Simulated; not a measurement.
**HSCl (triplet): one geometry, many settings at distance Cl1–H2 along a hydrogen transfer = 1.560 Å**

Aim: run HSCl (triplet) at one geometry under a spread of methods and options, and see what each costs and gives.

Method: the settings change from run to run; program: unnamed code, Gaussian basis.

5 further runs of the same task are left out: 5 that didn't finish.

## 1. The system

The geometry derives from fragments relaxed apart (PBE0/def2-TZVP) and kept rigid, so it is no stationary point. A hydrogen atom is moved between rigid fragments.

3 atoms, charge 0, spin multiplicity 3.

Atoms are counted from 1 here; the program's logs count them from 0.

Bond lengths: Cl1–H2 1.560 Å, H2–S3 1.427 Å. Angles: Cl1–H2–S3 180.0°.

Coordinates:

```csv
atom,x (Å),y (Å),z (Å)
Cl1,0.0000,0.0000,-1.5157
H2,0.0000,0.0000,0.0443
S3,0.0000,0.0000,1.4713
```

## 2. MP2 on UHF/6-31++G**

The input, in.yaml:

```yaml
crystal:
  periodic: [false, false, false]
  atoms:
    - {symbol: Cl, position_ang: [0.000000, 0.000000, -1.515667]}
    - {symbol: H, position_ang: [0.000000, 0.000000, 0.044333]}
    - {symbol: S, position_ang: [0.000000, 0.000000, 1.471333]}
basis:
  gaussian: {orbitals: "6-31++G**"}
magnetization: {spin_polarized: true, initial_magnetization: 2}
hamiltonian: {pseudopotentials: {relativity: none}}
correlation: {method: mp2, electrons: outside_noble_gas}
```

Launch:

```console
> dft run in.yaml --threads 1 --pin off --events-out ev --progress --plain --max-ram 2393MiB
```

Output:

```text
Functional definition: HF
  name "HF"
  cite "Fock, Z. Phys. 61, 126 (1930) doi:10.1007/BF01340294"
  parent pbe
  exchange = exact_x
  correlation = 0
449 factors; integrals over basis functions are off by at most 1.1e-3 eV
mean field evaluation 1: about -23331.8983 eV, gradient 1.3e1 eV
mean field evaluation 2: about -23331.9093 eV, gradient 1.3e1 eV
mean field evaluation 4: about -23333.3031 eV, gradient 1.8e0 eV
mean field evaluation 8: about -23333.3850 eV, gradient 3.1e-1 eV
mean field evaluation 16: about -23333.3888 eV, gradient 1.9e-6 eV
mean field evaluation 32: about -23332.4488 eV, gradient 1.2e-1 eV
mean field evaluation 64: about -23333.5267 eV, gradient 1.8e-2 eV
mean field evaluation 96: about -23333.5274 eV, gradient 1.0e-1 eV
mean field evaluation 128: about -23333.3760 eV, gradient 2.4e0 eV
mean field evaluation 160: about -23331.1156 eV, gradient 1.1e1 eV
mean field evaluation 192: about -23333.5276 eV, gradient 1.1e-6 eV
mean field -23333.52758888 eV, -857.4913228583 hartree, gradient 1.1e-6 eV, S^2 2.043926; 15 other end points of the search recorded, 0 dependent functions left out
10 core orbitals not correlated: weight in the atoms' cores, before any rotation towards them, 1.000 or more for the frozen orbitals, at most 0.000 for the correlated occupied ones
reference -23333.52758888 eV, -857.4913228583 hartree; 8, 6 occupied and 34, 36 virtual orbitals, 449 factors
second order -6.22571570 eV of doubles, -0.00000000 eV of singles
Total energy: -23339.75330458 eV, -857.7201136904 hartree
```

It took 2.1 s on 1 thread of Arm Neoverse V2, shared host.

From the report: ⟨S²⟩ of the determinant 2.044 (pure triplet: 2.00).

## 3. NEVPT2(2,4)/cc-pVDZ

The input, in.yaml:

```yaml
crystal:
  periodic: [false, false, false]
  atoms:
    - {symbol: Cl, position_ang: [0.000000, 0.000000, -1.515667]}
    - {symbol: H, position_ang: [0.000000, 0.000000, 0.044333]}
    - {symbol: S, position_ang: [0.000000, 0.000000, 1.471333]}
basis:
  gaussian: {orbitals: cc-pVDZ, point_charges: [{charge: 1.00, position_ang: [2.510, 0.328, 0.164]}]}
magnetization: {spin_polarized: false, initial_magnetization: 2}
correlation: {method: sc_nevpt2, electrons: outside_noble_gas, active_space: {window: {electrons: 2, orbitals: 4}, states: [{multiplicity: 3, weights: [1, 0.5]}]}}
```

Same command.

Output, shortened:

```text
Functional definition: HF
  name "HF"
  cite "Fock, Z. Phys. 61, 126 (1930) doi:10.1007/BF01340294"
  parent pbe
[...]
752 factors; integrals over basis functions are off by at most 2.2e-7 eV
[...]
mean field -23334.71063305 eV, -857.5347989296 hartree, gradient 4.5e-6 eV, S^2 2.000000; 17 other end points of the search recorded, 0 dependent functions left out
reference -23334.71063305 eV, -857.5347989296 hartree; 18, 16 occupied and 23, 25 virtual orbitals, 752 factors
state -23334.64755906 eV, -857.5324810033 hartree
state -23324.10094100 eV, -857.1448999383 hartree
state -23334.64755906 eV, -857.5324810033 hartree; corrected -23341.61124146 eV, -857.7883916112 hartree
state -23324.10094100 eV, -857.1448999383 hartree; corrected -23331.09597415 eV, -857.4019626652 hartree
state -23334.68278542 eV, -857.5337755481 hartree
state -23323.58620923 eV, -857.1259838946 hartree
state -23334.68278542 eV, -857.5337755481 hartree; corrected -23341.80268207 eV, -857.7954269241 hartree
state -23323.58620923 eV, -857.1259838946 hartree; corrected -23331.58694695 eV, -857.4200055829 hartree
state -23334.68278542 eV, -857.5337755481 hartree; corrected -23341.80268207 eV, -857.7954269241 hartree
state -23323.58620923 eV, -857.1259838946 hartree; corrected -23331.58694695 eV, -857.4200055829 hartree
WARN: the results are in doubt because another end's mean lies 0.148 eV lower, and its corrected mean 0.291 eV higher
Total energy: -23338.39743703 eV, -857.6702864770 hartree
In doubt: another end's mean lies 0.148 eV lower, and its corrected mean 0.291 eV higher
```

It took 4.7 s on 1 thread of Arm Neoverse V2, shared host.

From the report: 16 determinants; active occupations (of the averaged states) 1.00, 0.67, 0.33, 0.00. Mind the lines of doubt at the end of the log.

## 4. BCCD/def2-SVP

The input, in.yaml:

```yaml
crystal:
  periodic: [false, false, false]
  atoms:
    - {symbol: Cl, position_ang: [0.000000, 0.000000, -1.515667]}
    - {symbol: H, position_ang: [0.000000, 0.000000, 0.044333]}
    - {symbol: S, position_ang: [0.000000, 0.000000, 1.471333]}
basis:
  gaussian: {orbitals: def2-SVP}
magnetization: {spin_polarized: false, initial_magnetization: 2}
hamiltonian: {xc: {name: PBE0}}
correlation: {method: bccd, electrons: outside_noble_gas}
```

The command is unchanged.

Output, shortened:

```text
Functional definition: PBE0
  name "PBE0"
  cite "Adamo & Barone, J. Chem. Phys. 110, 6158 (1999) doi:10.1063/1.478522"
  cite "Perdew, Burke & Ernzerhof, Phys. Rev. Lett. 77, 3865 (1996) doi:10.1103/PhysRevLett.77.3865"
  parent pbe
[...]
373 factors; integrals over basis functions are off by at most 1.2e-3 eV
[...]
mean field -23355.96799690 eV, -858.3159926425 hartree, gradient 1.6e-7 eV, S^2 2.000000; 13 other end points of the search recorded, 0 dependent functions left out
[...]
10 core orbitals not correlated: weight in the atoms' cores, before any rotation towards them, 1.000 or more for the frozen orbitals, at most 0.000 for the correlated occupied ones
reference -23326.39144685 eV, -857.2290744759 hartree; 8, 6 occupied and 23, 25 virtual orbitals, 373 factors
second order -6.95815651 eV of doubles, -0.30109840 eV of singles
cycle   1  -7.79205677 eV  change   -5.3e-1 eV  update   5.9e-2
[...]
cycle  19  -8.03482023 eV  change    8.7e-6 eV  update   1.7e-5
Total energy: -23334.42626709 eV, -857.5243486733 hartree
```

Wall time 11 s (1 thread of Arm Neoverse V2, shared host).

From the report: correlation -8.0348 eV; largest double amplitude 0.08.

## 5. The runs in one table

 † marks a result that the program doubts.

```csv
level,correlated,functions,energy (eV),time
MP2 on UHF/6-31++G**,outside noble gas,52,-23339.7533,2.1 s
"NEVPT2(2,4)/cc-pVDZ (mean of several states, beside a point charge) †",outside noble gas,41,-23338.3974,4.7 s
BCCD/def2-SVP (on PBE0 orbitals),outside noble gas,41,-23334.4263,11 s
```

## 6. Outcome

| quantity | value |
| --- | --- |
| runs | 3 |
| quickest | MP2 on UHF/6-31++G**, 2.1 s |
| slowest | BCCD/def2-SVP (on PBE0 orbitals), 11 s |

What this shows: Total energies in different bases, with other cores or another treatment of relativity can't be set against each other. BCCD/def2-SVP (on PBE0 orbitals) took 5 times as long as MP2 on UHF/6-31++G**; the jobs differ in more than the method.
